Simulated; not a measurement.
According to PBE+D3(BJ) in a plane-wave PAW code, Sr in the fcc (Cu type) structure (Fm-3m) relaxes to a = 5.929 Å. Sr has 12 nearest neighbours from 4.19 Å (cuboctahedral).

Electronic character: metallic (no gap).

Measured, for comparison: a (Å) 6.045 [static lattice; 0 K; as given in Gábor I. Csonka, John P. Perdew, Adrienn Ruzsinszky et al., Physical Review B (2009), arXiv:0903.4037] against 5.929. The calculation is for a static lattice.

The PBE+D3(BJ) relaxation kept the symmetry of its start. The pairwise dispersion correction was not fitted to metals. Scalar-relativistic: spin–orbit coupling is off unless named, which matters more the heavier the elements.

Potentials: the earlier of the program's two PAW sets.
